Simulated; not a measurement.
**BH2− (triplet): from Hartree-Fock to the top rungs at distance B1–H2 = 1.209 Å, 6-31++G****

Aim: climb from Hartree-Fock through coupled cluster and multireference methods for BH2− (triplet) at one geometry and basis, and see what each rung misses.

Computed with an electronic-structure code, Gaussian basis. Level: 6-31++G**, core rule «outside noble gas», up to 1 orbitals frozen.

The runs, in order: UHF; CCSD(T) on ROHF; CCSD(T) on UHF; BCCD(T) on ROHF; CISD; CCSDT(Q) on ROHF; CCSDT(Q) on UHF; CASSCF and MRCISD+Q, 4 electrons in 4 orbitals; CASSCF and NEVPT2, 4 electrons in 4 orbitals; CASSCF and MRCISD+Q, 6 electrons in 6 orbitals; CASSCF and MRCISD+Q(relaxed), 6 electrons in 6 orbitals; CASSCF and NEVPT2, 6 electrons in 6 orbitals; Full CI.

16 further runs of the same task are left out: 3 for a known fault of the program, 13 that didn't finish.

**1. What is computed**

The geometry derives from a PBE0/def2-TZVPD stationary point (not a proven minimum). One bond is set to the value named and the two fragments are kept rigid.

3 atoms, charge -1, spin multiplicity 3.

Atoms are counted from 1 here; the program's logs count them from 0.

Bond lengths: B1–H2 1.209 Å, B1–H3 1.209 Å. Angles: H2–B1–H3 128.9°.

In the tables R marks a restricted open-shell determinant and U an unrestricted one; 'pair' is the active space of 4 electrons in 4 orbitals; 'valence' is the active space of 6 electrons in 6 orbitals; energies count from the table's Hartree-Fock row.

**2. UHF**

Contents of in.yaml:

```yaml
crystal:
  periodic: [false, false, false]
  atoms:
    - {symbol: B, position_ang: [0.000000, -0.081894, 0.000000]}
    - {symbol: H, position_ang: [0.000000, 0.439190, -1.091073]}
    - {symbol: H, position_ang: [0.000000, 0.439190, 1.091073]}
basis:
  gaussian: {orbitals: "6-31++G**"}
total_charge: -1
magnetization: {spin_polarized: true, initial_magnetization: 2}
hamiltonian: {xc: hf}
output: {orbitals: {seedname: orbitals}}
```

On the command line:

```console
$ dft run in.yaml --threads 1 --pin off --events-out ev --progress --plain --max-ram 2393MiB
```

The log of the run:

```text
Functional definition: HF
  name "HF"
  cite "Fock, Z. Phys. 61, 126 (1930) doi:10.1007/BF01340294"
  parent pbe
  exchange = exact_x
  correlation = 0
349 factors; their error is unknown
mean field evaluation 1: about -698.8520 eV, gradient 9.8e0 eV
mean field evaluation 2: about -700.1016 eV, gradient 4.1e0 eV
mean field evaluation 4: about -700.3411 eV, gradient 5.3e-1 eV
mean field evaluation 8: about -700.3574 eV, gradient 1.3e-1 eV
mean field evaluation 16: about -685.2313 eV, gradient 9.3e0 eV
mean field -700.35770675 eV, -25.7376710034 hartree, gradient 1.7e-5 eV, S^2 2.009112; 0 other end points of the search recorded, 0 dependent functions left out
reference -700.35770675 eV, -25.7376710034 hartree; 5, 3 occupied and 26, 28 virtual orbitals, 349 factors
Total energy: -700.35770675 eV, -25.7376710034 hartree
```

It took 0.09 s on 1 thread of Arm Neoverse V2, shared host.

From the report: ⟨S²⟩ of the determinant 2.009 (pure triplet: 2.00).

**3. CCSD(T) on ROHF**

Changes to in.yaml since step 2:

```diff
@@ -9,4 +9,3 @@
 total_charge: -1
-magnetization: {spin_polarized: true, initial_magnetization: 2}
-hamiltonian: {xc: hf}
-output: {orbitals: {seedname: orbitals}}
+magnetization: {spin_polarized: false, initial_magnetization: 2}
+correlation: {method: ccsd_t, electrons: outside_noble_gas}
```

Same command.

The log of the run, shortened:

```text
Functional definition: HF
  name "HF"
  cite "Fock, Z. Phys. 61, 126 (1930) doi:10.1007/BF01340294"
  parent pbe
[...]
281 factors; integrals over basis functions are off by at most 1.2e-3 eV
[...]
mean field -700.29764523 eV, -25.7354637834 hartree, gradient 2.7e-6 eV, S^2 2.000000; 2 other end points of the search recorded, 0 dependent functions left out
determinant -700.29764523 eV, -25.7354637834 hartree, with singles and doubles -703.04296864 eV, -25.8363525579 hartree
determinant -698.67116489 eV, -25.6756917334 hartree, with singles and doubles -701.18366405 eV, -25.7680243746 hartree
determinant -698.45011833 eV, -25.6675684220 hartree, with singles and doubles -700.87174245 eV, -25.7565614671 hartree
1 core orbitals not correlated: weight in the atoms' cores, before any rotation towards them, 1.000 or more for the frozen orbitals, at most 0.000 for the correlated occupied ones
reference -700.29764523 eV, -25.7354637834 hartree; 4, 2 occupied and 26, 28 virtual orbitals, 281 factors
second order -2.22053795 eV of doubles, -0.03175562 eV of singles
cycle   1  -2.74540565 eV  change   -8.2e-5 eV  update   3.2e-4
[...]
cycle   6  -2.74545022 eV  change   -6.8e-6 eV  update   1.9e-6
perturbative correction -0.06217404 eV, -0.0022848539 hartree
Total energy: -703.10526949 eV, -25.8386420720 hartree
```

Run time: 0.51 s. Hardware: 1 thread of Arm Neoverse V2, shared host.

From the report: correlation -2.8076 eV; T1 0.024; largest double amplitude 0.06.

**4. CCSD(T) on UHF**

Changes to in.yaml since step 3:

```diff
@@ -9,3 +9,3 @@
 total_charge: -1
-magnetization: {spin_polarized: false, initial_magnetization: 2}
+magnetization: {spin_polarized: true, initial_magnetization: 2}
 correlation: {method: ccsd_t, electrons: outside_noble_gas}
```

The command is unchanged.

The log of the run, shortened:

```text
Functional definition: HF
  name "HF"
  cite "Fock, Z. Phys. 61, 126 (1930) doi:10.1007/BF01340294"
  parent pbe
[...]
281 factors; integrals over basis functions are off by at most 1.2e-3 eV
[...]
mean field -700.35774581 eV, -25.7376724390 hartree, gradient 6.9e-6 eV, S^2 2.009112; 2 other end points of the search recorded, 0 dependent functions left out
determinant -700.35774581 eV, -25.7376724390 hartree, with singles and doubles -703.04372366 eV, -25.8363803043 hartree
determinant -698.70333249 eV, -25.6768738708 hartree, with singles and doubles -701.18411033 eV, -25.7680407749 hartree
determinant -698.47768133 eV, -25.6685813436 hartree, with singles and doubles -700.87217516 eV, -25.7565773689 hartree
1 core orbitals not correlated: weight in the atoms' cores, before any rotation towards them, 1.000 or more for the frozen orbitals, at most 0.000 for the correlated occupied ones
reference -700.35774581 eV, -25.7376724390 hartree; 4, 2 occupied and 26, 28 virtual orbitals, 281 factors
second order -2.20273958 eV of doubles, -0.00000000 eV of singles
cycle   1  -2.68601709 eV  change   -3.9e-5 eV  update   3.2e-4
[...]
cycle   7  -2.68604253 eV  change   -1.3e-6 eV  update   9.3e-7
perturbative correction -0.06178987 eV, -0.0022707359 hartree
Total energy: -703.10557822 eV, -25.8386534175 hartree
```

Run time: 0.51 s. Hardware: 1 thread of Arm Neoverse V2, shared host.

From the report: ⟨S²⟩ of the determinant 2.009 (pure triplet: 2.00); correlation -2.7478 eV; T1 0.015; largest double amplitude 0.06.

**5. BCCD(T) on ROHF**

Changes to in.yaml since step 4:

```diff
@@ -9,3 +9,3 @@
 total_charge: -1
-magnetization: {spin_polarized: true, initial_magnetization: 2}
-correlation: {method: ccsd_t, electrons: outside_noble_gas}
+magnetization: {spin_polarized: false, initial_magnetization: 2}
+correlation: {method: bccd_t, electrons: outside_noble_gas}
```

Same command.

The log of the run, shortened:

```text
Functional definition: HF
  name "HF"
  cite "Fock, Z. Phys. 61, 126 (1930) doi:10.1007/BF01340294"
  parent pbe
[...]
281 factors; integrals over basis functions are off by at most 1.2e-3 eV
[...]
mean field -700.29764523 eV, -25.7354637834 hartree, gradient 2.7e-6 eV, S^2 2.000000; 2 other end points of the search recorded, 0 dependent functions left out
determinant -700.29764523 eV, -25.7354637834 hartree, with singles and doubles -703.04296864 eV, -25.8363525579 hartree
determinant -698.67116489 eV, -25.6756917334 hartree, with singles and doubles -701.18366405 eV, -25.7680243746 hartree
determinant -698.45011833 eV, -25.6675684220 hartree, with singles and doubles -700.87174245 eV, -25.7565614671 hartree
1 core orbitals not correlated: weight in the atoms' cores, before any rotation towards them, 1.000 or more for the frozen orbitals, at most 0.000 for the correlated occupied ones
reference -700.29764523 eV, -25.7354637834 hartree; 4, 2 occupied and 26, 28 virtual orbitals, 281 factors
second order -2.22053795 eV of doubles, -0.03175562 eV of singles
cycle   1  -2.74406225 eV  change    1.3e-3 eV  update   4.1e-3
[...]
cycle   8  -2.74178601 eV  change   -2.5e-6 eV  update   3.9e-6
perturbative correction -0.06579588 eV, -0.0024179541 hartree
Total energy: -703.10522712 eV, -25.8386405148 hartree
```

Run time: 0.66 s. Hardware: 1 thread of Arm Neoverse V2, shared host.

From the report: correlation -2.8076 eV; largest double amplitude 0.06.

**6. CISD**

Changes to in.yaml since step 5:

```diff
@@ -10,2 +10,2 @@
 magnetization: {spin_polarized: false, initial_magnetization: 2}
-correlation: {method: bccd_t, electrons: outside_noble_gas}
+correlation: {active_space: {ras: {orbitals: [2, 2, 26], electrons: 6, max_holes: 2, max_particles: 2}, fixed_orbitals: true}}
```

Same command.

The log of the run:

```text
Functional definition: HF
  name "HF"
  cite "Fock, Z. Phys. 61, 126 (1930) doi:10.1007/BF01340294"
  parent pbe
  exchange = exact_x
  correlation = 0
281 factors; integrals over basis functions are off by at most 1.2e-3 eV
mean field evaluation 1: about -697.8209 eV, gradient 1.6e1 eV
mean field evaluation 2: about -697.8328 eV, gradient 1.6e1 eV
mean field evaluation 4: about -700.2353 eV, gradient 1.9e0 eV
mean field evaluation 8: about -700.2976 eV, gradient 5.1e-3 eV
mean field -700.29764523 eV, -25.7354637834 hartree, gradient 2.7e-6 eV, S^2 2.000000; 0 other end points of the search recorded, 0 dependent functions left out
reference -700.29764523 eV, -25.7354637834 hartree; 5, 3 occupied and 26, 28 virtual orbitals, 281 factors
state -702.97079669 eV, -25.8337002877 hartree
Total energy: -702.97079669 eV, -25.8337002877 hartree
```

It took 0.57 s on 1 thread of Arm Neoverse V2, shared host.

From the report: 7,014 determinants.

**7. CCSDT(Q) on ROHF**

Changes to in.yaml since step 6:

```diff
@@ -10,2 +10,2 @@
 magnetization: {spin_polarized: false, initial_magnetization: 2}
-correlation: {active_space: {ras: {orbitals: [2, 2, 26], electrons: 6, max_holes: 2, max_particles: 2}, fixed_orbitals: true}}
+correlation: {method: ccsdt_q, electrons: outside_noble_gas}
```

The command is unchanged.

The log of the run, shortened:

```text
Functional definition: HF
  name "HF"
  cite "Fock, Z. Phys. 61, 126 (1930) doi:10.1007/BF01340294"
  parent pbe
[...]
495 factors; integrals over basis functions are off by at most 1.9e-7 eV
[...]
mean field -700.29765188 eV, -25.7354640279 hartree, gradient 2.7e-6 eV, S^2 2.000000; 2 other end points of the search recorded, 0 dependent functions left out
determinant -700.29765188 eV, -25.7354640279 hartree, with singles and doubles -703.04296981 eV, -25.8363526010 hartree
determinant -698.67117166 eV, -25.6756919821 hartree, with singles and doubles -701.18366637 eV, -25.7680244598 hartree
determinant -698.45013920 eV, -25.6675691891 hartree, with singles and doubles -700.87175479 eV, -25.7565619207 hartree
1 core orbitals not correlated: weight in the atoms' cores, before any rotation towards them, 1.000 or more for the frozen orbitals, at most 0.000 for the correlated occupied ones
reference -700.29765188 eV, -25.7354640279 hartree; 4, 2 occupied and 26, 28 virtual orbitals, 495 factors
second order -2.22055630 eV of doubles, -0.03175506 eV of singles
cycle   1  -2.60555044 eV  change   -3.5e-1 eV  update   5.3e-2
[...]
cycle  14  -2.82219989 eV  change    3.8e-7 eV  update   6.2e-7
perturbative correction -0.00166567 eV, -0.0000612121 hartree
Total energy: -703.12151744 eV, -25.8392391729 hartree
```

Wall time 3.1 s (1 thread of Arm Neoverse V2, shared host).

From the report: correlation -2.8239 eV; T1 0.024; largest double amplitude 0.07.

**8. CCSDT(Q) on UHF**

Changes to in.yaml since step 7:

```diff
@@ -9,3 +9,3 @@
 total_charge: -1
-magnetization: {spin_polarized: false, initial_magnetization: 2}
+magnetization: {spin_polarized: true, initial_magnetization: 2}
 correlation: {method: ccsdt_q, electrons: outside_noble_gas}
```

Launched as before.

The log of the run, shortened:

```text
Functional definition: HF
  name "HF"
  cite "Fock, Z. Phys. 61, 126 (1930) doi:10.1007/BF01340294"
  parent pbe
[...]
495 factors; integrals over basis functions are off by at most 1.9e-7 eV
[...]
mean field -700.35775124 eV, -25.7376726387 hartree, gradient 6.8e-6 eV, S^2 2.009112; 2 other end points of the search recorded, 0 dependent functions left out
determinant -700.35775124 eV, -25.7376726387 hartree, with singles and doubles -703.04372498 eV, -25.8363803528 hartree
determinant -698.70333916 eV, -25.6768741159 hartree, with singles and doubles -701.18411259 eV, -25.7680408581 hartree
determinant -698.47770199 eV, -25.6685821031 hartree, with singles and doubles -700.87218736 eV, -25.7565778172 hartree
1 core orbitals not correlated: weight in the atoms' cores, before any rotation towards them, 1.000 or more for the frozen orbitals, at most 0.000 for the correlated occupied ones
reference -700.35775124 eV, -25.7376726387 hartree; 4, 2 occupied and 26, 28 virtual orbitals, 495 factors
second order -2.20275728 eV of doubles, -0.00000000 eV of singles
cycle   1  -2.54905602 eV  change   -3.5e-1 eV  update   5.0e-2
[...]
cycle  15  -2.76248802 eV  change    1.8e-7 eV  update   3.8e-7
perturbative correction -0.00177336 eV, -0.0000651697 hartree
Total energy: -703.12201263 eV, -25.8392573708 hartree
```

Run time: 2.9 s. Hardware: 1 thread of Arm Neoverse V2, shared host.

From the report: ⟨S²⟩ of the determinant 2.009 (pure triplet: 2.00); correlation -2.7643 eV; T1 0.016; largest double amplitude 0.07.

**9. CASSCF and MRCISD+Q, 4 electrons in 4 orbitals**

Changes to in.yaml since step 8:

```diff
@@ -9,3 +9,3 @@
 total_charge: -1
-magnetization: {spin_polarized: true, initial_magnetization: 2}
-correlation: {method: ccsdt_q, electrons: outside_noble_gas}
+magnetization: {spin_polarized: false, initial_magnetization: 2}
+correlation: {method: fic_mrcisd_q, electrons: outside_noble_gas, active_space: {window: {electrons: 4, orbitals: 4}}}
```

Same command.

The log of the run, shortened:

```text
Functional definition: HF
  name "HF"
  cite "Fock, Z. Phys. 61, 126 (1930) doi:10.1007/BF01340294"
  parent pbe
[...]
281 factors; integrals over basis functions are off by at most 1.2e-3 eV
[...]
mean field -700.29764523 eV, -25.7354637834 hartree, gradient 2.7e-6 eV, S^2 2.000000; 0 other end points of the search recorded, 0 dependent functions left out
reference -700.29764523 eV, -25.7354637834 hartree; 5, 3 occupied and 26, 28 virtual orbitals, 281 factors
state -700.67125096 eV, -25.7491935407 hartree
contracted CI cycle   1: correlation 0.00000000 eV, 0.0000000000 hartree, residual 1.25e1 eV
contracted CI cycle   2: correlation -2.20829665 eV, -0.0811534051 hartree, residual 2.35e0 eV
contracted CI cycle   3: correlation -2.30825714 eV, -0.0848268855 hartree, residual 7.05e-1 eV
contracted CI cycle   4: correlation -2.31962797 eV, -0.0852447556 hartree, residual 2.59e-1 eV
contracted CI cycle   5: correlation -2.32108728 eV, -0.0852983844 hartree, residual 1.00e-1 eV
contracted CI cycle   6: correlation -2.32128447 eV, -0.0853056310 hartree, residual 4.30e-2 eV
contracted CI cycle   7: correlation -2.32131834 eV, -0.0853068755 hartree, residual 1.60e-2 eV
contracted CI cycle   8: correlation -2.32132376 eV, -0.0853070746 hartree, residual 6.38e-3 eV
contracted CI cycle   9: correlation -2.32132457 eV, -0.0853071046 hartree, residual 2.43e-3 eV
contracted CI cycle  10: correlation -2.32132469 eV, -0.0853071090 hartree, residual 9.80e-4 eV
state -700.67125096 eV, -25.7491935407 hartree; corrected -703.11115924 eV, -25.8388585162 hartree
Total energy: -703.11115924 eV, -25.8388585162 hartree
```

Run time: 0.45 s. Hardware: 1 thread of Arm Neoverse V2, shared host.

From the report: 18 determinants; active occupations 1.98, 1.00, 1.00, 0.02.

**10. CASSCF and NEVPT2, 4 electrons in 4 orbitals**

Changes to in.yaml since step 9:

```diff
@@ -10,2 +10,2 @@
 magnetization: {spin_polarized: false, initial_magnetization: 2}
-correlation: {method: fic_mrcisd_q, electrons: outside_noble_gas, active_space: {window: {electrons: 4, orbitals: 4}}}
+correlation: {method: sc_nevpt2, electrons: outside_noble_gas, active_space: {window: {electrons: 4, orbitals: 4}}}
```

Same command.

The log of the run:

```text
Functional definition: HF
  name "HF"
  cite "Fock, Z. Phys. 61, 126 (1930) doi:10.1007/BF01340294"
  parent pbe
  exchange = exact_x
  correlation = 0
281 factors; integrals over basis functions are off by at most 1.2e-3 eV
mean field evaluation 1: about -697.8209 eV, gradient 1.6e1 eV
mean field evaluation 2: about -697.8328 eV, gradient 1.6e1 eV
mean field evaluation 4: about -700.2353 eV, gradient 1.9e0 eV
mean field evaluation 8: about -700.2976 eV, gradient 5.1e-3 eV
mean field -700.29764523 eV, -25.7354637834 hartree, gradient 2.7e-6 eV, S^2 2.000000; 0 other end points of the search recorded, 0 dependent functions left out
reference -700.29764523 eV, -25.7354637834 hartree; 5, 3 occupied and 26, 28 virtual orbitals, 281 factors
state -700.67125096 eV, -25.7491935407 hartree
state -700.67125096 eV, -25.7491935407 hartree; corrected -702.50844996 eV, -25.8167093586 hartree
Total energy: -702.50844996 eV, -25.8167093586 hartree
```

Run time: 0.21 s. Hardware: 1 thread of Arm Neoverse V2, shared host.

From the report: 18 determinants; active occupations 1.98, 1.00, 1.00, 0.02.

**11. CASSCF and MRCISD+Q, 6 electrons in 6 orbitals**

Changes to in.yaml since step 10:

```diff
@@ -10,2 +10,2 @@
 magnetization: {spin_polarized: false, initial_magnetization: 2}
-correlation: {method: sc_nevpt2, electrons: outside_noble_gas, active_space: {window: {electrons: 4, orbitals: 4}}}
+correlation: {method: fic_mrcisd_q, electrons: outside_noble_gas, active_space: {window: {electrons: 6, orbitals: 6}, shells: [{species: B, l: s, shell: 2}, {species: B, l: p, shell: 2}, {species: H, l: s, shell: 1}]}}
```

Same command.

The log of the run, shortened:

```text
Functional definition: HF
  name "HF"
  cite "Fock, Z. Phys. 61, 126 (1930) doi:10.1007/BF01340294"
  parent pbe
[...]
495 factors; integrals over basis functions are off by at most 1.9e-7 eV
[...]
mean field -700.29765188 eV, -25.7354640279 hartree, gradient 2.7e-6 eV, S^2 2.000000; 0 other end points of the search recorded, 0 dependent functions left out
reference -700.29765188 eV, -25.7354640279 hartree; 5, 3 occupied and 26, 28 virtual orbitals, 495 factors
state -701.09017911 eV, -25.7645888661 hartree
contracted CI cycle   1: correlation 0.00000000 eV, 0.0000000000 hartree, residual 1.15e1 eV
contracted CI cycle   2: correlation -1.80968911 eV, -0.0665048483 hartree, residual 2.57e0 eV
contracted CI cycle   3: correlation -1.92003597 eV, -0.0705600206 hartree, residual 6.84e-1 eV
contracted CI cycle   4: correlation -1.93145679 eV, -0.0709797277 hartree, residual 2.62e-1 eV
contracted CI cycle   5: correlation -1.93292683 eV, -0.0710337507 hartree, residual 9.89e-2 eV
contracted CI cycle   6: correlation -1.93311744 eV, -0.0710407558 hartree, residual 3.28e-2 eV
contracted CI cycle   7: correlation -1.93313961 eV, -0.0710415705 hartree, residual 1.24e-2 eV
contracted CI cycle   8: correlation -1.93314282 eV, -0.0710416882 hartree, residual 4.59e-3 eV
contracted CI cycle   9: correlation -1.93314317 eV, -0.0710417012 hartree, residual 1.51e-3 eV
contracted CI cycle  10: correlation -1.93314321 eV, -0.0710417027 hartree, residual 5.47e-4 eV
state -701.09017911 eV, -25.7645888661 hartree; corrected -703.10707178 eV, -25.8387083047 hartree
Total energy: -703.10707178 eV, -25.8387083047 hartree
Checks for a lower state left out: starts, orbital_swaps
```

It took 0.6 s on 1 thread of Arm Neoverse V2, shared host.

From the report: 104 determinants; active occupations 1.98, 1.98, 1.00, 1.00, 0.02, 0.02.

**12. CASSCF and MRCISD+Q(relaxed), 6 electrons in 6 orbitals**

Contents of in.yaml:

```yaml
crystal:
  periodic: [false, false, false]
  atoms:
    - {symbol: B, position_ang: [0.000000, -0.081894, 0.000000]}
    - {symbol: H, position_ang: [0.000000, 0.439190, -1.091073]}
    - {symbol: H, position_ang: [0.000000, 0.439190, 1.091073]}
basis:
  gaussian: {orbitals: "6-31++G**"}
total_charge: -1
magnetization: {spin_polarized: false, initial_magnetization: 2}
correlation: {method: fic_mrcisd_q_relaxed, electrons: outside_noble_gas, active_space: {window: {electrons: 6, orbitals: 6}, shells: [{species: B, l: s, shell: 2}, {species: B, l: p, shell: 2}, {species: H, l: s, shell: 1}]}}
```

The command is unchanged.

The log of the run, shortened:

```text
Functional definition: HF
  name "HF"
  cite "Fock, Z. Phys. 61, 126 (1930) doi:10.1007/BF01340294"
  parent pbe
[...]
495 factors; integrals over basis functions are off by at most 1.9e-7 eV
[...]
mean field -700.29765188 eV, -25.7354640279 hartree, gradient 2.7e-6 eV, S^2 2.000000; 0 other end points of the search recorded, 0 dependent functions left out
reference -700.29765188 eV, -25.7354640279 hartree; 5, 3 occupied and 26, 28 virtual orbitals, 495 factors
state -701.09017911 eV, -25.7645888661 hartree
contracted CI cycle   1: correlation 0.00000000 eV, 0.0000000000 hartree, residual 1.15e1 eV
contracted CI cycle   2: correlation -1.80968911 eV, -0.0665048483 hartree, residual 2.72e0 eV
contracted CI cycle   3: correlation -1.92893203 eV, -0.0708869447 hartree, residual 8.90e-1 eV
contracted CI cycle   4: correlation -1.94423317 eV, -0.0714492512 hartree, residual 3.88e-1 eV
contracted CI cycle   5: correlation -1.94734276 eV, -0.0715635263 hartree, residual 1.64e-1 eV
contracted CI cycle   6: correlation -1.94782417 eV, -0.0715812180 hartree, residual 7.32e-2 eV
contracted CI cycle   7: correlation -1.94791143 eV, -0.0715844246 hartree, residual 3.20e-2 eV
contracted CI cycle   8: correlation -1.94792877 eV, -0.0715850618 hartree, residual 1.39e-2 eV
contracted CI cycle   9: correlation -1.94793266 eV, -0.0715852048 hartree, residual 5.76e-3 eV
contracted CI cycle  10: correlation -1.94793334 eV, -0.0715852298 hartree, residual 2.43e-3 eV
contracted CI cycle  11: correlation -1.94793346 eV, -0.0715852343 hartree, residual 1.05e-3 eV
state -701.09017911 eV, -25.7645888661 hartree; corrected -703.12364409 eV, -25.8393173261 hartree
Total energy: -703.12364409 eV, -25.8393173261 hartree
Checks for a lower state left out: starts, orbital_swaps
```

It took 0.69 s on 1 thread of Arm Neoverse V2, shared host.

From the report: 104 determinants; active occupations 1.98, 1.98, 1.00, 1.00, 0.02, 0.02.

(Continued in part 2 of 2.)
